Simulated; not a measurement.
# BH2 (doublet): one geometry, many settings at angle H2–B1–H3 = 107.4°

Aim: run BH2 (doublet) at one geometry under a spread of methods and options, and see what each costs and gives.

The runs use an electronic-structure code, Gaussian basis; the settings change from run to run.

13 further runs of the same task are left out: 1 for a mislabelled method, 8 that didn't finish, 4 set aside as unsound or not needed.

**1. What is computed**

The geometry derives from a PBE0/def2-TZVP stationary point (not a proven minimum). One angle is set to the value named; bond lengths are kept.

3 atoms, charge 0, spin multiplicity 2.

Atoms are counted from 1 here; the program's logs count them from 0.

Bond lengths: B1–H2 1.191 Å, B1–H3 1.191 Å. Angles: H2–B1–H3 107.4°.

**2. BCCD on ROHF/aug-cc-pVDZ**

in.yaml reads:

```yaml
crystal:
  periodic: [false, false, false]
  atoms:
    - {symbol: B, position_ang: [0.000000, -0.110836, 0.000000]}
    - {symbol: H, position_ang: [0.000000, 0.594406, -0.960071]}
    - {symbol: H, position_ang: [0.000000, 0.594406, 0.960071]}
basis:
  gaussian: {orbitals: aug-cc-pVDZ, fitting: {mean_field: def2-universal-jkfit}}
magnetization: {spin_polarized: false, initial_magnetization: 1}
correlation: {method: bccd, electrons: valence}
```

The run is started by

```console
dft run in.yaml --threads 1 --pin off --events-out ev --progress --plain --max-ram 2393MiB
```

What it wrote, shortened:

```text
Functional definition: HF
  name "HF"
  cite "Fock, Z. Phys. 61, 126 (1930) doi:10.1007/BF01340294"
  parent pbe
[...]
111 factors; integrals over basis functions are off by at most 2.9e-1 eV
[...]
mean field -700.56499018 eV, -25.7452885290 hartree, gradient 1.6e-6 eV, S^2 0.750000; 1 other end points of the search recorded, 0 dependent functions left out
determinant -700.56499018 eV, -25.7452885290 hartree, with singles and doubles -703.02027355 eV, -25.8355185285 hartree
determinant -698.34030071 eV, -25.6635326992 hartree, with singles and doubles -701.09827058 eV, -25.7648862222 hartree
1 core orbitals not correlated: weight in the atoms' cores, before any rotation towards them, 1.000 or more for the frozen orbitals, at most 0.000 for the correlated occupied ones
reference -700.56499018 eV, -25.7452885290 hartree; 3, 2 occupied and 37, 38 virtual orbitals, 111 factors
second order -1.87481533 eV of doubles, -0.01992508 eV of singles
cycle   1  -2.44132887 eV  change   -1.1e-1 eV  update   1.4e-2
[...]
cycle   9  -2.44687173 eV  change    1.4e-6 eV  update   2.5e-6
Total energy: -703.01186190 eV, -25.8352094064 hartree
```

It took 0.69 s on 1 thread of Arm Neoverse V1, shared host.

From the report: correlation -2.4469 eV; largest double amplitude 0.03.

**3. NEVPT2(3,6)/aug-cc-pVDZ**

in.yaml reads:

```yaml
crystal:
  periodic: [false, false, false]
  atoms:
    - {symbol: B, position_ang: [0.000000, -0.110836, 0.000000]}
    - {symbol: H, position_ang: [0.000000, 0.594406, -0.960071]}
    - {symbol: H, position_ang: [0.000000, 0.594406, 0.960071]}
basis:
  gaussian: {orbitals: aug-cc-pVDZ}
magnetization: {spin_polarized: false, initial_magnetization: 1}
hamiltonian: {pseudopotentials: {relativity: none}}
correlation: {method: sc_nevpt2, electrons: outside_noble_gas, active_space: {window: {electrons: 3, orbitals: 6}}}
output: {forces: true}
```

Same command.

What it wrote, shortened:

```text
Functional definition: HF
  name "HF"
  cite "Fock, Z. Phys. 61, 126 (1930) doi:10.1007/BF01340294"
  parent pbe
[...]
396 factors; integrals over basis functions are off by at most 6.8e-4 eV
[...]
mean field -700.56471962 eV, -25.7452785861 hartree, gradient 1.8e-6 eV, S^2 0.750000; 0 other end points of the search recorded, 0 dependent functions left out
reference -700.56471962 eV, -25.7452785861 hartree; 4, 3 occupied and 37, 38 virtual orbitals, 396 factors
state -701.43064475 eV, -25.7771007479 hartree
state -701.43064475 eV, -25.7771007479 hartree; corrected -702.58539924 eV, -25.8195371926 hartree
[...]
WARN: the results are in doubt because the forces break the atoms' symmetry
Total energy: -702.58539924 eV, -25.8195371926 hartree
Atom 0 at     0.000000    -0.110836     0.000000 Å, force     0.000000     0.979714     0.203738 eV/Å
Atom 1 at     0.000000     0.594406    -0.960071 Å, force    -0.000000    -0.415026    -1.057598 eV/Å
Atom 2 at     0.000000     0.594406     0.960071 Å, force    -0.000000    -0.564688     0.853860 eV/Å
Dipole moment:    -0.000000     0.058958    -0.002119 e Å
In doubt: the forces break the atoms' symmetry
```

It took 0.81 s on 1 thread of Arm Neoverse V1, shared host.

From the report: 55 determinants; active occupations 1.97, 1.00, 0.01, 0.01, 0.01, 0.00. The program marks this result as in doubt; its last lines say why.

**4. NEVPT2(3,8)/6-31G**

in.yaml reads:

```yaml
crystal:
  periodic: [false, false, false]
  atoms:
    - {symbol: B, position_ang: [0.000000, -0.110836, 0.000000]}
    - {symbol: H, position_ang: [0.000000, 0.594406, -0.960071]}
    - {symbol: H, position_ang: [0.000000, 0.594406, 0.960071]}
basis:
  gaussian: {orbitals: 6-31G}
magnetization: {spin_polarized: false, initial_magnetization: 1}
correlation: {method: sc_nevpt2, electrons: outside_noble_gas, active_space: {window: {electrons: 3, orbitals: 8}, states: [{multiplicity: 2, weights: [1, 0.5, 1, 1]}], root: 0}}
```

The command is unchanged.

What it wrote, shortened:

```text
Functional definition: HF
  name "HF"
  cite "Fock, Z. Phys. 61, 126 (1930) doi:10.1007/BF01340294"
  parent pbe
[...]
288 factors; integrals over basis functions are off by at most 7.0e-8 eV
[...]
mean field -700.19085312 eV, -25.7315392459 hartree, gradient 1.8e-6 eV, S^2 0.750000; 0 other end points of the search recorded, 0 dependent functions left out
reference -700.19085312 eV, -25.7315392459 hartree; 4, 3 occupied and 9, 10 virtual orbitals, 288 factors
state -700.65531928 eV, -25.7486080623 hartree
state -698.17477042 eV, -25.6574495733 hartree
state -694.62659621 eV, -25.5270565758 hartree
state -694.61300944 eV, -25.5265572712 hartree
state -700.65531928 eV, -25.7486080623 hartree; corrected -701.47337298 eV, -25.7786709812 hartree
state -698.17477042 eV, -25.6574495733 hartree; corrected -699.24612884 eV, -25.6968212689 hartree
state -694.62659621 eV, -25.5270565758 hartree; corrected -695.60995370 eV, -25.5631942970 hartree
state -694.61300944 eV, -25.5265572712 hartree; corrected -695.73174972 eV, -25.5676702182 hartree
Total energy: -701.47337298 eV, -25.7786709812 hartree
```

Run time: 0.72 s. Hardware: 1 thread of Arm Neoverse V1, shared host.

From the report: 60 determinants; active occupations (of the averaged states) 1.41, 1.08, 0.48, 0.01, 0.01, 0.00, 0.00, 0.00.

**5. MRCISD+Q(3,4)/6-31++G****

in.yaml reads:

```yaml
crystal:
  periodic: [false, false, false]
  atoms:
    - {symbol: B, position_ang: [0.000000, -0.110836, 0.000000]}
    - {symbol: H, position_ang: [0.000000, 0.594406, -0.960071]}
    - {symbol: H, position_ang: [0.000000, 0.594406, 0.960071]}
basis:
  gaussian: {orbitals: "6-31++G**"}
magnetization: {spin_polarized: false, initial_magnetization: 1}
correlation: {method: fic_mrcisd_q, electrons: valence, active_space: {window: {electrons: 3, orbitals: 4}}}
accuracy: high
```

Same command.

What it wrote, shortened:

```text
Functional definition: HF
  name "HF"
  cite "Fock, Z. Phys. 61, 126 (1930) doi:10.1007/BF01340294"
  parent pbe
[...]
579 factors; integrals over basis functions are off by at most 2.6e-9 eV
[...]
mean field -700.57204593 eV, -25.7455478232 hartree, gradient 2.7e-8 eV, S^2 0.750000; 0 other end points of the search recorded, 0 dependent functions left out
reference -700.57204593 eV, -25.7455478232 hartree; 4, 3 occupied and 27, 28 virtual orbitals, 579 factors
state -701.12801239 eV, -25.7659792137 hartree
contracted CI cycle   1: correlation 0.00000000 eV, 0.0000000000 hartree, residual 1.13e1 eV
contracted CI cycle   2: correlation -1.68712580 eV, -0.0620007297 hartree, residual 2.19e0 eV
contracted CI cycle   3: correlation -1.75787901 eV, -0.0646008621 hartree, residual 6.28e-1 eV
contracted CI cycle   4: correlation -1.76439658 eV, -0.0648403783 hartree, residual 2.31e-1 eV
[...]
contracted CI cycle   7: correlation -1.76535065 eV, -0.0648754399 hartree, residual 1.45e-2 eV
contracted CI cycle   8: correlation -1.76535436 eV, -0.0648755760 hartree, residual 6.39e-3 eV
contracted CI cycle   9: correlation -1.76535513 eV, -0.0648756044 hartree, residual 2.84e-3 eV
contracted CI cycle  10: correlation -1.76535530 eV, -0.0648756105 hartree, residual 1.45e-3 eV
contracted CI cycle  11: correlation -1.76535533 eV, -0.0648756118 hartree, residual 5.79e-4 eV
contracted CI cycle  12: correlation -1.76535534 eV, -0.0648756120 hartree, residual 2.01e-4 eV
contracted CI cycle  13: correlation -1.76535534 eV, -0.0648756120 hartree, residual 6.56e-5 eV
contracted CI cycle  14: correlation -1.76535534 eV, -0.0648756120 hartree, residual 2.32e-5 eV
contracted CI cycle  15: correlation -1.76535534 eV, -0.0648756120 hartree, residual 7.72e-6 eV
state -701.12801239 eV, -25.7659792137 hartree; corrected -702.95231278 eV, -25.8330210164 hartree
Total energy: -702.95231278 eV, -25.8330210164 hartree
```

Run time: 0.78 s. Hardware: 1 thread of Arm Neoverse V1, shared host.

From the report: 24 determinants; active occupations 1.98, 1.00, 0.02, 0.01.

**6. The runs in one table**

Where basis and cores are those of an earlier FCI/aug-cc-pVDZ run (-703.0645 eV), and the state is the same kind, the miss against it is given. † marks a result that the program doubts.

```
                                        level         correlated  functions  energy (eV)  from FCI (meV)    time
                     BCCD on ROHF/aug-cc-pVDZ            valence         41    -703.0119            52.6  0.69 s
                    NEVPT2(3,6)/aug-cc-pVDZ †  outside noble gas         41    -702.5854                  0.81 s
NEVPT2(3,8)/6-31G (lowest root of an average)  outside noble gas         13    -701.4734                  0.72 s
                      MRCISD+Q(3,4)/6-31++G**            valence         31    -702.9523                  0.78 s
```

**7. Outcome**

```
quantity                              value
    runs                                  4
quickest   BCCD on ROHF/aug-cc-pVDZ, 0.69 s
 slowest  NEVPT2(3,6)/aug-cc-pVDZ †, 0.81 s
```

**Reading.** Total energies in different bases, with other cores or another treatment of relativity can't be set against each other. The times lie within a factor of two.
